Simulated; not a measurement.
# H₂S (triplet): the correlation ladder at distance H1–H2 along a hydrogen transfer = 0.693 Å, cc-pVDZ

How much of the correlation energy of H₂S (triplet) does each wave-function method recover here?

Method: cc-pVDZ, core rule «outside noble gas», up to 5 orbitals frozen; program: unnamed code, Gaussian basis.

Plan: UHF; CCSD(T) on ROHF; CCSD(T) on UHF; BCCD(T) on ROHF; CISD; CCSDT(Q) on ROHF; CCSDT(Q) on UHF; CCSDTQ on ROHF; CCSDTQ on UHF; CASSCF and MRCISD+Q, 4 electrons in 4 orbitals; CASSCF and NEVPT2, 4 electrons in 4 orbitals; CASSCF and MRCISD+Q, 8 electrons in 6 orbitals; CASSCF and MRCISD+Q(relaxed), 8 electrons in 6 orbitals; CASSCF and NEVPT2, 8 electrons in 6 orbitals; Full CI.

### Step 1. What is computed

The geometry derives from fragments relaxed apart (PBE0/def2-TZVP) and kept rigid, so it is no stationary point. A hydrogen atom is moved between rigid fragments.

3 atoms, charge 0, spin multiplicity 3.

Atoms are counted from 1 here; the program's logs count them from 0.

Bond lengths: H1–H2 0.693 Å.

In the tables R marks a restricted open-shell determinant and U an unrestricted one; 'pair' is the active space of 4 electrons in 4 orbitals; 'valence' is the active space of 8 electrons in 6 orbitals; energies count from the table's Hartree-Fock row.

### Step 2. UHF

The input, in.yaml:

```yaml
crystal:
  periodic: [false, false, false]
  atoms:
    - {symbol: H, position_ang: [0.000000, 0.000000, -1.028333]}
    - {symbol: H, position_ang: [0.000000, 0.000000, -0.335333]}
    - {symbol: S, position_ang: [0.000000, 0.000000, 1.363667]}
basis:
  gaussian: {orbitals: cc-pVDZ}
magnetization: {spin_polarized: true, initial_magnetization: 2}
hamiltonian: {xc: hf}
output: {orbitals: {seedname: orbitals}}
```

Command:

```console
> dft run in.yaml --threads 1 --pin off --events-out ev --progress --plain --max-ram 4096MiB --backend cpu
```

Output:

```text
Functional definition: HF
  name "HF"
  cite "Fock, Z. Phys. 61, 126 (1930) doi:10.1007/BF01340294"
  parent pbe
  exchange = exact_x
  correlation = 0
278 factors; integrals over basis functions are off by at most 1.3e-3 eV
mean field evaluation 1: about -10845.5493 eV, gradient 6.6e0 eV
mean field evaluation 2: about -10845.5511 eV, gradient 6.6e0 eV
mean field evaluation 4: about -10846.0616 eV, gradient 5.9e-1 eV
mean field evaluation 8: about -10846.0676 eV, gradient 1.4e-3 eV
mean field evaluation 16: about -10845.6836 eV, gradient 1.5e0 eV
mean field evaluation 32: about -10845.2770 eV, gradient 2.7e-1 eV
mean field -10846.06757555 eV, -398.5856316726 hartree, gradient 1.7e-5 eV, S^2 2.014482; 4 other end points of the search recorded, 0 dependent functions left out
reference -10846.06757555 eV, -398.5856316726 hartree; 10, 8 occupied and 18, 20 virtual orbitals, 278 factors
Total energy: -10846.06757555 eV, -398.5856316726 hartree
```

Wall time 0.67 s (1 thread of AMD EPYC 7R13, shared host).

From the report: ⟨S²⟩ of the determinant 2.014 (pure triplet: 2.00).

### Step 3. CCSD(T) on ROHF

Edit in.yaml of step 2 so:

```diff
@@ -8,4 +8,3 @@
   gaussian: {orbitals: cc-pVDZ}
-magnetization: {spin_polarized: true, initial_magnetization: 2}
-hamiltonian: {xc: hf}
-output: {orbitals: {seedname: orbitals}}
+magnetization: {spin_polarized: false, initial_magnetization: 2}
+correlation: {method: ccsd_t, electrons: outside_noble_gas}
```

Same command.

Output, cut to the lines that bear on the results:

```text
Functional definition: HF
  name "HF"
  cite "Fock, Z. Phys. 61, 126 (1930) doi:10.1007/BF01340294"
  parent pbe
[...]
278 factors; integrals over basis functions are off by at most 1.3e-3 eV
[...]
mean field -10845.90973809 eV, -398.5798312530 hartree, gradient 9.3e-6 eV, S^2 2.000000; 9 other end points of the search recorded, 0 dependent functions left out
[...]
determinant -10845.90973809 eV, -398.5798312530 hartree, with singles and doubles -10849.98376361 eV, -398.7295489297 hartree
determinant -10845.15591324 eV, -398.5521287010 hartree, with singles and doubles -10849.19539518 eV, -398.7005769243 hartree
5 core orbitals not correlated: weight in the atoms' cores, before any rotation towards them, 1.000 or more for the frozen orbitals, at most 0.000 for the correlated occupied ones
reference -10845.90973809 eV, -398.5798312530 hartree; 5, 3 occupied and 18, 20 virtual orbitals, 278 factors
second order -3.29488874 eV of doubles, -0.09357654 eV of singles
cycle   1  -4.07403116 eV  change   -5.6e-6 eV  update   1.5e-4
[...]
cycle   6  -4.07402592 eV  change   -1.8e-6 eV  update   5.9e-7
perturbative correction -0.05436703 eV, -0.0019979515 hartree
Total energy: -10850.03813104 eV, -398.7315468956 hartree
```

Wall time 1.3 s (1 thread of AMD EPYC 7R13, shared host).

From the report: correlation -4.1284 eV; T1 0.017; largest double amplitude 0.04.

### Step 4. CCSD(T) on UHF

Edit in.yaml of step 3 so:

```diff
@@ -8,3 +8,3 @@
   gaussian: {orbitals: cc-pVDZ}
-magnetization: {spin_polarized: false, initial_magnetization: 2}
+magnetization: {spin_polarized: true, initial_magnetization: 2}
 correlation: {method: ccsd_t, electrons: outside_noble_gas}
```

Same command.

Output, cut to the lines that bear on the results:

```text
Functional definition: HF
  name "HF"
  cite "Fock, Z. Phys. 61, 126 (1930) doi:10.1007/BF01340294"
  parent pbe
[...]
278 factors; integrals over basis functions are off by at most 1.3e-3 eV
[...]
mean field -10846.06757555 eV, -398.5856316726 hartree, gradient 3.9e-6 eV, S^2 2.014482; 9 other end points of the search recorded, 0 dependent functions left out
determinant -10846.06757555 eV, -398.5856316726 hartree, with singles and doubles -10849.98666994 eV, -398.7296557351 hartree
determinant -10845.27802278 eV, -398.5566161438 hartree, with singles and doubles -10849.19872201 eV, -398.7006991830 hartree
5 core orbitals not correlated: weight in the atoms' cores, before any rotation towards them, 1.000 or more for the frozen orbitals, at most 0.000 for the correlated occupied ones
reference -10846.06757555 eV, -398.5856316726 hartree; 5, 3 occupied and 18, 20 virtual orbitals, 278 factors
second order -3.21311783 eV of doubles, -0.00000000 eV of singles
cycle   1  -3.91905812 eV  change    3.6e-5 eV  update   1.7e-4
[...]
cycle   5  -3.91905168 eV  change   -6.8e-6 eV  update   1.8e-6
perturbative correction -0.05201089 eV, -0.0019113649 hartree
Total energy: -10850.03863811 eV, -398.7315655304 hartree
```

Run time: 0.91 s. Hardware: 1 thread of AMD EPYC 7R13, shared host.

From the report: ⟨S²⟩ of the determinant 2.014 (pure triplet: 2.00); correlation -3.9711 eV; T1 0.009; largest double amplitude 0.04.

### Step 5. BCCD(T) on ROHF

Edit in.yaml of step 4 so:

```diff
@@ -8,3 +8,3 @@
   gaussian: {orbitals: cc-pVDZ}
-magnetization: {spin_polarized: true, initial_magnetization: 2}
-correlation: {method: ccsd_t, electrons: outside_noble_gas}
+magnetization: {spin_polarized: false, initial_magnetization: 2}
+correlation: {method: bccd_t, electrons: outside_noble_gas}
```

Same command.

Output, cut to the lines that bear on the results:

```text
Functional definition: HF
  name "HF"
  cite "Fock, Z. Phys. 61, 126 (1930) doi:10.1007/BF01340294"
  parent pbe
[...]
278 factors; integrals over basis functions are off by at most 1.3e-3 eV
[...]
mean field -10845.90973809 eV, -398.5798312530 hartree, gradient 9.3e-6 eV, S^2 2.000000; 9 other end points of the search recorded, 0 dependent functions left out
[...]
determinant -10845.90973809 eV, -398.5798312530 hartree, with singles and doubles -10849.98376361 eV, -398.7295489297 hartree
determinant -10845.15591324 eV, -398.5521287010 hartree, with singles and doubles -10849.19539518 eV, -398.7005769243 hartree
5 core orbitals not correlated: weight in the atoms' cores, before any rotation towards them, 1.000 or more for the frozen orbitals, at most 0.000 for the correlated occupied ones
reference -10845.90973809 eV, -398.5798312530 hartree; 5, 3 occupied and 18, 20 virtual orbitals, 278 factors
second order -3.29488874 eV of doubles, -0.09357654 eV of singles
cycle   1  -4.07630195 eV  change   -2.3e-3 eV  update   2.9e-3
[...]
cycle   7  -4.07432767 eV  change   -4.0e-6 eV  update   5.4e-6
perturbative correction -0.05416925 eV, -0.0019906833 hartree
Total energy: -10850.03823501 eV, -398.7315507167 hartree
```

Run time: 1.4 s. Hardware: 1 thread of AMD EPYC 7R13, shared host.

From the report: correlation -4.1285 eV; largest double amplitude 0.04.

### Step 6. CISD

Edit in.yaml of step 5 so:

```diff
@@ -9,2 +9,2 @@
 magnetization: {spin_polarized: false, initial_magnetization: 2}
-correlation: {method: bccd_t, electrons: outside_noble_gas}
+correlation: {active_space: {ras: {orbitals: [3, 2, 18], electrons: 8, max_holes: 2, max_particles: 2}, fixed_orbitals: true}}
```

Same command.

Output:

```text
Functional definition: HF
  name "HF"
  cite "Fock, Z. Phys. 61, 126 (1930) doi:10.1007/BF01340294"
  parent pbe
  exchange = exact_x
  correlation = 0
278 factors; integrals over basis functions are off by at most 1.3e-3 eV
mean field evaluation 1: about -10845.4168 eV, gradient 7.1e0 eV
mean field evaluation 2: about -10845.4171 eV, gradient 7.1e0 eV
mean field evaluation 4: about -10845.9012 eV, gradient 6.9e-1 eV
mean field evaluation 8: about -10845.9097 eV, gradient 1.5e-3 eV
mean field evaluation 16: about -10845.9097 eV, gradient 7.6e-7 eV
mean field evaluation 32: about -10845.2212 eV, gradient 5.3e-1 eV
mean field -10845.90973809 eV, -398.5798312530 hartree, gradient 9.3e-6 eV, S^2 2.000000; 9 other end points of the search recorded, 0 dependent functions left out
reference -10845.90973809 eV, -398.5798312530 hartree; 10, 8 occupied and 18, 20 virtual orbitals, 278 factors
state -10849.82276757 eV, -398.7236324342 hartree
Total energy: -10849.82276757 eV, -398.7236324342 hartree
```

Run time: 1.2 s. Hardware: 1 thread of AMD EPYC 7R13, shared host.

From the report: 7,214 determinants.

### Step 7. CCSDT(Q) on ROHF

Edit in.yaml of step 6 so:

```diff
@@ -9,2 +9,2 @@
 magnetization: {spin_polarized: false, initial_magnetization: 2}
-correlation: {active_space: {ras: {orbitals: [3, 2, 18], electrons: 8, max_holes: 2, max_particles: 2}, fixed_orbitals: true}}
+correlation: {method: ccsdt_q, electrons: outside_noble_gas}
```

Launched as before.

Output, cut to the lines that bear on the results:

```text
Functional definition: HF
  name "HF"
  cite "Fock, Z. Phys. 61, 126 (1930) doi:10.1007/BF01340294"
  parent pbe
[...]
474 factors; integrals over basis functions are off by at most 1.7e-7 eV
[...]
mean field -10845.90974699 eV, -398.5798315803 hartree, gradient 8.7e-6 eV, S^2 2.000000; 9 other end points of the search recorded, 0 dependent functions left out
[...]
determinant -10845.90974699 eV, -398.5798315803 hartree, with singles and doubles -10849.98377189 eV, -398.7295492339 hartree
determinant -10845.15591988 eV, -398.5521289447 hartree, with singles and doubles -10849.19539604 eV, -398.7005769557 hartree
5 core orbitals not correlated: weight in the atoms' cores, before any rotation towards them, 1.000 or more for the frozen orbitals, at most 0.000 for the correlated occupied ones
reference -10845.90974699 eV, -398.5798315803 hartree; 5, 3 occupied and 18, 20 virtual orbitals, 474 factors
second order -3.29490006 eV of doubles, -0.09357675 eV of singles
cycle   1  -3.91484190 eV  change   -5.2e-1 eV  update   4.9e-2
[...]
cycle  12  -4.13913651 eV  change    3.9e-7 eV  update   4.7e-7
perturbative correction -0.00373018 eV, -0.0001370816 hartree
Total energy: -10850.05261369 eV, -398.7320791232 hartree
```

It took 6 s on 1 thread of AMD EPYC 7R13, shared host.

From the report: correlation -4.1429 eV; T1 0.017; largest double amplitude 0.04.

### Step 8. CCSDT(Q) on UHF

Edit in.yaml of step 7 so:

```diff
@@ -8,3 +8,3 @@
   gaussian: {orbitals: cc-pVDZ}
-magnetization: {spin_polarized: false, initial_magnetization: 2}
+magnetization: {spin_polarized: true, initial_magnetization: 2}
 correlation: {method: ccsdt_q, electrons: outside_noble_gas}
```

Same command.

Output, cut to the lines that bear on the results:

```text
Functional definition: HF
  name "HF"
  cite "Fock, Z. Phys. 61, 126 (1930) doi:10.1007/BF01340294"
  parent pbe
[...]
474 factors; integrals over basis functions are off by at most 1.7e-7 eV
[...]
mean field -10846.06758461 eV, -398.5856320057 hartree, gradient 3.9e-6 eV, S^2 2.014482; 9 other end points of the search recorded, 0 dependent functions left out
determinant -10846.06758461 eV, -398.5856320057 hartree, with singles and doubles -10849.98667818 eV, -398.7296560378 hartree
determinant -10845.27803021 eV, -398.5566164168 hartree, with singles and doubles -10849.19872269 eV, -398.7006992080 hartree
5 core orbitals not correlated: weight in the atoms' cores, before any rotation towards them, 1.000 or more for the frozen orbitals, at most 0.000 for the correlated occupied ones
reference -10846.06758461 eV, -398.5856320057 hartree; 5, 3 occupied and 18, 20 virtual orbitals, 474 factors
second order -3.21312928 eV of doubles, -0.00000000 eV of singles
cycle   1  -3.74431735 eV  change   -5.3e-1 eV  update   5.0e-2
[...]
cycle  12  -3.98166415 eV  change    2.3e-7 eV  update   5.1e-7
perturbative correction -0.00362272 eV, -0.0001331326 hartree
Total energy: -10850.05287148 eV, -398.7320885970 hartree
```

Run time: 4.4 s. Hardware: 1 thread of AMD EPYC 7R13, shared host.

From the report: ⟨S²⟩ of the determinant 2.014 (pure triplet: 2.00); correlation -3.9853 eV; T1 0.009; largest double amplitude 0.04.

### Step 9. CCSDTQ on ROHF

Edit in.yaml of step 8 so:

```diff
@@ -8,3 +8,3 @@
   gaussian: {orbitals: cc-pVDZ}
-magnetization: {spin_polarized: true, initial_magnetization: 2}
-correlation: {method: ccsdt_q, electrons: outside_noble_gas}
+magnetization: {spin_polarized: false, initial_magnetization: 2}
+correlation: {method: ccsdtq, electrons: outside_noble_gas}
```

Command:

```console
> dft run in.yaml --threads 2 --pin off --events-out ev --progress --plain --max-ram 24576MiB --backend cuda --devices 0, --max-vram 18GiB
```

Output, cut to the lines that bear on the results:

```text
Functional definition: HF
  name "HF"
  cite "Fock, Z. Phys. 61, 126 (1930) doi:10.1007/BF01340294"
  parent pbe
[...]
474 factors; integrals over basis functions are off by at most 1.7e-7 eV
[...]
mean field -10845.90974699 eV, -398.5798315803 hartree, gradient 8.7e-6 eV, S^2 2.000000; 9 other end points of the search recorded, 0 dependent functions left out
[...]
determinant -10845.90974699 eV, -398.5798315803 hartree, with singles and doubles -10849.98377121 eV, -398.7295492089 hartree
determinant -10845.15591988 eV, -398.5521289447 hartree, with singles and doubles -10849.19539560 eV, -398.7005769396 hartree
5 core orbitals not correlated: weight in the atoms' cores, before any rotation towards them, 1.000 or more for the frozen orbitals, at most 0.000 for the correlated occupied ones
reference -10845.90974699 eV, -398.5798315803 hartree; 5, 3 occupied and 18, 20 virtual orbitals, 474 factors
second order -3.29490006 eV of doubles, -0.09357675 eV of singles
cycle   1  -3.91484298 eV  change   -5.2e-1 eV  update   4.9e-2
[...]
cycle  13  -4.14340452 eV  change   -2.6e-7 eV  update   6.8e-7
Total energy: -10850.05315151 eV, -398.7320988879 hartree
```

It took 20 s on 1 × H100 (card shared with other runs) with 2 threads of AMD EPYC 7R13, shared host; peak host memory 0.82 GiB.

From the report: correlation -4.1434 eV; T1 0.017; largest double amplitude 0.04.

### Step 10. CCSDTQ on UHF

Edit in.yaml of step 9 so:

```diff
@@ -8,3 +8,3 @@
   gaussian: {orbitals: cc-pVDZ}
-magnetization: {spin_polarized: false, initial_magnetization: 2}
+magnetization: {spin_polarized: true, initial_magnetization: 2}
 correlation: {method: ccsdtq, electrons: outside_noble_gas}
```

Launched as before.

Output, cut to the lines that bear on the results:

```text
Functional definition: HF
  name "HF"
  cite "Fock, Z. Phys. 61, 126 (1930) doi:10.1007/BF01340294"
  parent pbe
[...]
474 factors; integrals over basis functions are off by at most 1.7e-7 eV
[...]
mean field -10846.06758461 eV, -398.5856320057 hartree, gradient 3.9e-6 eV, S^2 2.014482; 9 other end points of the search recorded, 0 dependent functions left out
determinant -10846.06758461 eV, -398.5856320057 hartree, with singles and doubles -10849.98667756 eV, -398.7296560153 hartree
determinant -10845.27803021 eV, -398.5566164168 hartree, with singles and doubles -10849.19872260 eV, -398.7006992046 hartree
5 core orbitals not correlated: weight in the atoms' cores, before any rotation towards them, 1.000 or more for the frozen orbitals, at most 0.000 for the correlated occupied ones
reference -10846.06758461 eV, -398.5856320057 hartree; 5, 3 occupied and 18, 20 virtual orbitals, 474 factors
second order -3.21312928 eV of doubles, -0.00000000 eV of singles
cycle   1  -3.74431839 eV  change   -5.3e-1 eV  update   5.0e-2
[...]
cycle  13  -3.98584361 eV  change   -2.8e-7 eV  update   6.0e-7
Total energy: -10850.05342822 eV, -398.7321090568 hartree
```

Wall time 11 s (1 × H100 (card shared with other runs) with 2 threads of AMD EPYC 7R13, shared host); peak host memory 0.82 GiB.

From the report: ⟨S²⟩ of the determinant 2.014 (pure triplet: 2.00); correlation -3.9858 eV; T1 0.009; largest double amplitude 0.04.

### Step 11. CASSCF and MRCISD+Q, 4 electrons in 4 orbitals

Edit in.yaml of step 10 so:

```diff
@@ -8,3 +8,3 @@
   gaussian: {orbitals: cc-pVDZ}
-magnetization: {spin_polarized: true, initial_magnetization: 2}
-correlation: {method: ccsdtq, electrons: outside_noble_gas}
+magnetization: {spin_polarized: false, initial_magnetization: 2}
+correlation: {method: fic_mrcisd_q, electrons: outside_noble_gas, active_space: {window: {electrons: 4, orbitals: 4}}}
```

Command:

```console
> dft run in.yaml --threads 1 --pin off --events-out ev --progress --plain --max-ram 4096MiB --backend cpu
```

Output, cut to the lines that bear on the results:

```text
Functional definition: HF
  name "HF"
  cite "Fock, Z. Phys. 61, 126 (1930) doi:10.1007/BF01340294"
  parent pbe
[...]
278 factors; integrals over basis functions are off by at most 1.3e-3 eV
[...]
mean field -10845.90973809 eV, -398.5798312530 hartree, gradient 9.3e-6 eV, S^2 2.000000; 9 other end points of the search recorded, 0 dependent functions left out
reference -10845.90973809 eV, -398.5798312530 hartree; 10, 8 occupied and 18, 20 virtual orbitals, 278 factors
state -10846.38906612 eV, -398.5974462333 hartree
contracted CI cycle   1: correlation 0.00000000 eV, 0.0000000000 hartree, residual 1.46e1 eV
contracted CI cycle   2: correlation -3.39400812 eV, -0.1247274979 hartree, residual 2.13e0 eV
contracted CI cycle   3: correlation -3.46575009 eV, -0.1273639665 hartree, residual 4.88e-1 eV
[...]
contracted CI cycle   2: correlation -3.57102619 eV, -0.1312327920 hartree, residual 2.53e0 eV
contracted CI cycle   3: correlation -3.69377228 eV, -0.1357436277 hartree, residual 6.21e-1 eV
contracted CI cycle   4: correlation -3.70077408 eV, -0.1360009391 hartree, residual 1.48e-1 eV
contracted CI cycle   5: correlation -3.70128426 eV, -0.1360196879 hartree, residual 5.01e-2 eV
contracted CI cycle   6: correlation -3.70134638 eV, -0.1360219706 hartree, residual 1.93e-2 eV
contracted CI cycle   7: correlation -3.70135433 eV, -0.1360222627 hartree, residual 7.27e-3 eV
contracted CI cycle   8: correlation -3.70135542 eV, -0.1360223026 hartree, residual 2.37e-3 eV
contracted CI cycle   9: correlation -3.70135555 eV, -0.1360223075 hartree, residual 9.04e-4 eV
state -10846.11412393 eV, -398.5873422941 hartree; corrected -10850.06463326 eV, -398.7325208342 hartree
state -10846.38906612 eV, -398.5974462333 hartree; corrected -10850.07145088 eV, -398.7327713773 hartree
Total energy: -10850.07145088 eV, -398.7327713773 hartree
```

Run time: 2 s. Hardware: 1 thread of AMD EPYC 7R13, shared host.

From the report: 18 determinants; active occupations 1.98, 1.00, 1.00, 0.02.

### Step 12. CASSCF and NEVPT2, 4 electrons in 4 orbitals

Edit in.yaml of step 11 so:

```diff
@@ -9,2 +9,2 @@
 magnetization: {spin_polarized: false, initial_magnetization: 2}
-correlation: {method: fic_mrcisd_q, electrons: outside_noble_gas, active_space: {window: {electrons: 4, orbitals: 4}}}
+correlation: {method: sc_nevpt2, electrons: outside_noble_gas, active_space: {window: {electrons: 4, orbitals: 4}}}
```

Launched as before.

Output, cut to the lines that bear on the results:

```text
Functional definition: HF
  name "HF"
  cite "Fock, Z. Phys. 61, 126 (1930) doi:10.1007/BF01340294"
  parent pbe
[...]
278 factors; integrals over basis functions are off by at most 1.3e-3 eV
[...]
mean field -10845.90973809 eV, -398.5798312530 hartree, gradient 9.3e-6 eV, S^2 2.000000; 9 other end points of the search recorded, 0 dependent functions left out
reference -10845.90973809 eV, -398.5798312530 hartree; 10, 8 occupied and 18, 20 virtual orbitals, 278 factors
state -10846.38906612 eV, -398.5974462333 hartree
state -10846.38906612 eV, -398.5974462333 hartree; corrected -10849.33628213 eV, -398.7057544240 hartree
state -10846.11412393 eV, -398.5873422941 hartree
state -10846.11412393 eV, -398.5873422941 hartree; corrected -10849.30437422 eV, -398.7045818299 hartree
state -10846.38906612 eV, -398.5974462333 hartree; corrected -10849.33628213 eV, -398.7057544240 hartree
Total energy: -10849.33628213 eV, -398.7057544240 hartree
```

Run time: 0.85 s. Hardware: 1 thread of AMD EPYC 7R13, shared host.

From the report: 18 determinants; active occupations 1.98, 1.00, 1.00, 0.02.

(Part 1 of 2 ends here.)
